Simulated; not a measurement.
# CH2Li (doublet): wave-function methods side by side at distance C1–Li2 = 2.619 Å, 6-31G, part 2 of 2

Gaussian basis; 6-31G, core rule «outside noble gas», up to 2 orbitals frozen.

**8. CCSDT(Q) on UHF**

Input file in.yaml:

```yaml
crystal:
  periodic: [false, false, false]
  atoms:
    - {symbol: C, position_ang: [0.000000, 0.000000, 0.803040]}
    - {symbol: Li, position_ang: [0.000000, 0.000000, -1.815960]}
    - {symbol: H, position_ang: [0.000000, 0.876160, 1.468095]}
    - {symbol: H, position_ang: [0.000000, -0.876160, 1.468095]}
basis:
  gaussian: {orbitals: 6-31G}
magnetization: {spin_polarized: true, initial_magnetization: 1}
correlation: {method: ccsdt_q, electrons: outside_noble_gas}
```

On the command line:

```sh
dft run in.yaml --threads 1 --pin off --events-out ev --progress --plain --max-ram 2393MiB
```

Log (excerpt; [...] marks lines left out):

```text
Functional definition: HF
  name "HF"
  cite "Fock, Z. Phys. 61, 126 (1930) doi:10.1007/BF01340294"
  parent pbe
[...]
496 factors; integrals over basis functions are off by at most 1.7e-7 eV
[...]
mean field -1261.23558180 eV, -46.3495527349 hartree, gradient 2.7e-6 eV, S^2 1.102288; 9 other end points of the search recorded, 0 dependent functions left out
determinant -1261.23558180 eV, -46.3495527349 hartree, with singles and doubles -1263.92708649 eV, -46.4484637080 hartree
determinant -1259.94101131 eV, -46.3019781471 hartree, with singles and doubles -1262.33185791 eV, -46.3898401391 hartree
2 core orbitals not correlated: weight in the atoms' cores, before any rotation towards them, 1.000 or more for the frozen orbitals, at most 0.000 for the correlated occupied ones
reference -1261.23558180 eV, -46.3495527349 hartree; 4, 3 occupied and 16, 17 virtual orbitals, 496 factors
second order -2.03470008 eV of doubles, -0.00000000 eV of singles
cycle   1  -2.33603201 eV  change   -3.0e-1 eV  update   6.7e-2
[...]
cycle  26  -2.79052659 eV  change   -1.8e-8 eV  update   6.3e-7
perturbative correction -0.00679169 eV, -0.0002495902 hartree
Total energy: -1264.03290009 eV, -46.4523522859 hartree
```

Wall time 3.7 s (1 thread of AMD EPYC 7B13, shared host).

From the report: ⟨S²⟩ of the determinant 1.102 (pure doublet: 0.75); correlation -2.7973 eV; T1 0.081; largest double amplitude 0.09.

**9. CCSDTQ on ROHF**

Changes to in.yaml since step 8:

```diff
@@ -9,3 +9,3 @@
   gaussian: {orbitals: 6-31G}
-magnetization: {spin_polarized: true, initial_magnetization: 1}
-correlation: {method: ccsdt_q, electrons: outside_noble_gas}
+magnetization: {spin_polarized: false, initial_magnetization: 1}
+correlation: {method: ccsdtq, electrons: outside_noble_gas}
```

Launched as before.

Log (excerpt; [...] marks lines left out):

```text
Functional definition: HF
  name "HF"
  cite "Fock, Z. Phys. 61, 126 (1930) doi:10.1007/BF01340294"
  parent pbe
[...]
496 factors; integrals over basis functions are off by at most 1.7e-7 eV
[...]
mean field -1261.02523274 eV, -46.3418225495 hartree, gradient 1.3e-6 eV, S^2 0.750000; 7 other end points of the search recorded, 0 dependent functions left out
[...]
determinant -1261.02523274 eV, -46.3418225495 hartree, with singles and doubles -1263.93129356 eV, -46.4486183151 hartree
determinant -1259.94046326 eV, -46.3019580065 hartree, with singles and doubles -1262.33178546 eV, -46.3898374764 hartree
determinant -1258.43969986 eV, -46.2468059690 hartree, with singles and doubles -1260.85147091 eV, -46.3354369201 hartree
determinant -1258.18566185 eV, -46.2374702440 hartree, with singles and doubles -1261.26825637 eV, -46.3507535032 hartree
determinant -1257.92777545 eV, -46.2279930938 hartree, with singles and doubles -1260.64310052 eV, -46.3277794497 hartree
2 core orbitals not correlated: weight in the atoms' cores, before any rotation towards them, 1.000 or more for the frozen orbitals, at most 0.000 for the correlated occupied ones
reference -1261.02523274 eV, -46.3418225495 hartree; 4, 3 occupied and 16, 17 virtual orbitals, 496 factors
second order -2.30676112 eV of doubles, -0.03759294 eV of singles
cycle   1  -2.65304136 eV  change   -3.1e-1 eV  update   7.5e-2
[...]
cycle  29  -3.00613702 eV  change    1.5e-7 eV  update   7.8e-7
Total energy: -1264.03136976 eV, -46.4522960475 hartree
```

Wall time 29 s (1 thread of AMD EPYC 7B13, shared host).

From the report: correlation -3.0061 eV; T1 0.047; largest double amplitude 0.09.

**10. CASSCF and MRCISD+Q, 3 electrons in 3 orbitals**

Changes to in.yaml since step 9:

```diff
@@ -10,2 +10,2 @@
 magnetization: {spin_polarized: false, initial_magnetization: 1}
-correlation: {method: ccsdtq, electrons: outside_noble_gas}
+correlation: {method: fic_mrcisd_q, electrons: outside_noble_gas, active_space: {window: {electrons: 3, orbitals: 3}}}
```

Launched as before.

Log (excerpt; [...] marks lines left out):

```text
Functional definition: HF
  name "HF"
  cite "Fock, Z. Phys. 61, 126 (1930) doi:10.1007/BF01340294"
  parent pbe
[...]
317 factors; integrals over basis functions are off by at most 2.8e-4 eV
[...]
mean field -1261.02524659 eV, -46.3418230586 hartree, gradient 3.0e-6 eV, S^2 0.750000; 3 other end points of the search recorded, 0 dependent functions left out
reference -1261.02524659 eV, -46.3418230586 hartree; 6, 5 occupied and 16, 17 virtual orbitals, 317 factors
state -1261.65123816 eV, -46.3648278246 hartree
contracted CI cycle   1: correlation 0.00000000 eV, 0.0000000000 hartree, residual 1.13e1 eV
contracted CI cycle   2: correlation -2.11528681 eV, -0.0777353566 hartree, residual 2.42e0 eV
contracted CI cycle   3: correlation -2.23456249 eV, -0.0821186569 hartree, residual 6.61e-1 eV
contracted CI cycle   4: correlation -2.24480007 eV, -0.0824948811 hartree, residual 1.63e-1 eV
contracted CI cycle   5: correlation -2.24546959 eV, -0.0825194854 hartree, residual 4.47e-2 eV
contracted CI cycle   6: correlation -2.24552774 eV, -0.0825216222 hartree, residual 1.61e-2 eV
contracted CI cycle   7: correlation -2.24553484 eV, -0.0825218832 hartree, residual 5.38e-3 eV
contracted CI cycle   8: correlation -2.24553563 eV, -0.0825219122 hartree, residual 1.57e-3 eV
contracted CI cycle   9: correlation -2.24553569 eV, -0.0825219145 hartree, residual 4.56e-4 eV
contracted CI cycle  10: correlation -2.24553570 eV, -0.0825219147 hartree, residual 1.51e-4 eV
state -1261.65123816 eV, -46.3648278246 hartree; corrected -1264.01383011 eV, -46.4516514773 hartree
Total energy: -1264.01383011 eV, -46.4516514773 hartree
```

Run time: 0.57 s. Hardware: 1 thread of AMD EPYC 7B13, shared host.

From the report: 5 determinants; active occupations 1.90, 1.00, 0.10.

**11. CASSCF and NEVPT2, 3 electrons in 3 orbitals**

Changes to in.yaml since step 10:

```diff
@@ -10,2 +10,2 @@
 magnetization: {spin_polarized: false, initial_magnetization: 1}
-correlation: {method: fic_mrcisd_q, electrons: outside_noble_gas, active_space: {window: {electrons: 3, orbitals: 3}}}
+correlation: {method: sc_nevpt2, electrons: outside_noble_gas, active_space: {window: {electrons: 3, orbitals: 3}}}
```

The command is unchanged.

Log:

```text
Functional definition: HF
  name "HF"
  cite "Fock, Z. Phys. 61, 126 (1930) doi:10.1007/BF01340294"
  parent pbe
  exchange = exact_x
  correlation = 0
317 factors; integrals over basis functions are off by at most 2.8e-4 eV
mean field evaluation 1: about -1259.7665 eV, gradient 1.8e1 eV
mean field evaluation 2: about -1259.7690 eV, gradient 1.8e1 eV
mean field evaluation 4: about -1259.2268 eV, gradient 1.2e1 eV
mean field evaluation 8: about -1259.9405 eV, gradient 1.3e-3 eV
mean field evaluation 16: about -1261.0019 eV, gradient 1.3e0 eV
mean field evaluation 32: about -1257.6888 eV, gradient 2.1e1 eV
mean field -1261.02524659 eV, -46.3418230586 hartree, gradient 3.0e-6 eV, S^2 0.750000; 3 other end points of the search recorded, 0 dependent functions left out
reference -1261.02524659 eV, -46.3418230586 hartree; 6, 5 occupied and 16, 17 virtual orbitals, 317 factors
state -1261.65123816 eV, -46.3648278246 hartree
state -1261.65123816 eV, -46.3648278246 hartree; corrected -1263.56492576 eV, -46.4351545467 hartree
Total energy: -1263.56492576 eV, -46.4351545467 hartree
```

It took 0.27 s on 1 thread of AMD EPYC 7B13, shared host.

From the report: 5 determinants; active occupations 1.90, 1.00, 0.10.

**12. Full CI**

Changes to in.yaml since step 11:

```diff
@@ -10,2 +10,2 @@
 magnetization: {spin_polarized: false, initial_magnetization: 1}
-correlation: {method: sc_nevpt2, electrons: outside_noble_gas, active_space: {window: {electrons: 3, orbitals: 3}}}
+correlation: {method: fci, electrons: outside_noble_gas}
```

Launched as before.

Log (excerpt; [...] marks lines left out):

```text
Functional definition: HF
  name "HF"
  cite "Fock, Z. Phys. 61, 126 (1930) doi:10.1007/BF01340294"
  parent pbe
[...]
496 factors; integrals over basis functions are off by at most 1.7e-7 eV
[...]
mean field -1261.02523274 eV, -46.3418225495 hartree, gradient 3.0e-6 eV, S^2 0.750000; 3 other end points of the search recorded, 0 dependent functions left out
[...]
determinant -1261.02523274 eV, -46.3418225495 hartree, with singles and doubles -1263.93124752 eV, -46.4486166230 hartree
determinant -1259.94046326 eV, -46.3019580065 hartree, with singles and doubles -1262.33178517 eV, -46.3898374659 hartree
2 core orbitals not correlated: weight in the atoms' cores, before any rotation towards them, 1.000 or more for the frozen orbitals, at most 0.000 for the correlated occupied ones
reference -1261.02523274 eV, -46.3418225495 hartree; 4, 3 occupied and 16, 17 virtual orbitals, 496 factors
state -1264.03169484 eV, -46.4523079940 hartree
Total energy: -1264.03169484 eV, -46.4523079940 hartree
```

Run time: 10 s. Hardware: 1 thread of AMD EPYC 7B13, shared host; peak memory 0.25 GiB.

From the report: 1,370,468 determinants, symmetry B1.

**13. How many determinants matter**

Natural occupations of the FCI state about the gap (report; correlated orbitals 1 to 10): 1.973, 1.962, 1.895, 0.985, 0.093, 0.028, 0.025, 0.015, 0.007, 0.005. The count of effectively unpaired electrons, Σ n²(2 − n)², is 1.09; a single determinant of this spin has 1.

**14. Misses and costs**

The yardstick is full CI for this spin, exact in this basis with these frozen cores. Rows without a time are mean-field rows or come out of runs for another level: lower rungs of the coupled-cluster runs, CASSCF and MRCISD of the multireference runs, or the Hartree-Fock search.

Differences are taken before rounding.

```
       method  energy from the lowest ROHF (kJ/mol)  from FCI (kJ/mol)    time
          ROHF                                  0.0             +290.1        
          UHF                                -20.3             +269.8        
         RMP2                               -226.2              +63.9        
         UMP2                               -216.6              +73.5        
         CISD                               -266.9              +23.1   0.6 s
        RCCSD                               -281.1               +9.0        
        UCCSD                               -281.8               +8.3        
     RCCSD(T)                               -288.0               +2.1  0.79 s
     UCCSD(T)                               -287.2               +2.9  0.94 s
      BCCD(T)                               -287.6               +2.5  0.94 s
       RCCSDT                               -289.5               +0.6        
       UCCSDT                               -289.5               +0.5        
    RCCSDT(Q)                               -290.1                0.0   3.7 s
    UCCSDT(Q)                               -290.2               -0.1   3.7 s
      RCCSDTQ                               -290.0                0.0    29 s
  CASSCF pair                                -60.4             +229.7        
  NEVPT2 pair                               -245.0              +45.0  0.27 s
  MRCISD pair                               -277.1              +13.0        
MRCISD+Q pair                               -288.4               +1.7  0.57 s
          FCI                               -290.1                  0    10 s
```

Among the levels timed on like hardware and quicker than the yardstick, those that no quicker one beats, quickest first: NEVPT2 pair (0.27 s, +45.0 kJ/mol); MRCISD+Q pair (0.57 s, +1.7 kJ/mol); RCCSDT(Q) (3.7 s, 0.0 kJ/mol). Runs this short are mostly start-up, so their order is noise.

**15. What came out**

The summary covers parts 1 to 2.

| quantity | value |
| --- | --- |
| FCI from the ROHF energy | -3.0064 eV |
| RMP2 from FCI | +63.9 kJ/mol |
| UMP2 from FCI | +73.5 kJ/mol |
| RCCSD from FCI | +9.0 kJ/mol |
| RCCSD(T) from FCI | +2.1 kJ/mol |
| UCCSD(T) from FCI | +2.9 kJ/mol |
| RCCSDT(Q) from FCI | 0.0 kJ/mol |
| UCCSDT(Q) from FCI | -0.1 kJ/mol |
| NEVPT2 pair from FCI | +45.0 kJ/mol |
| MRCISD+Q pair from FCI | +1.7 kJ/mol |
| levels within 1 kcal/mol (43 meV) | RCCSD(T), UCCSD(T), BCCD(T), RCCSDT, UCCSDT, RCCSDT(Q), UCCSDT(Q), RCCSDTQ, MRCISD+Q pair |
| T1 diagnostic | 0.047 |
| effectively unpaired electrons | 1.09 |

In words: RCCSD(T) misses by +2.1 kJ/mol, 0.7 % of the correlation energy. The occupations are near whole numbers, but T1 = 0.047 shows that the orbitals relax strongly. Of the multireference levels listed MRCISD+Q pair comes nearest in total energy (+1.7 kJ/mol), which doesn't show that its space is the better one. These misses are within one basis, not against nature; the frozen cores of restricted and unrestricted runs differ, which can shift their rows.

Levels on UHF freeze UHF's core orbitals, full CI those of ROHF, so the U rows can settle a little off it for that reason alone.

With open shells the CI space here admits some higher excitations, so it is larger than plain CISD.
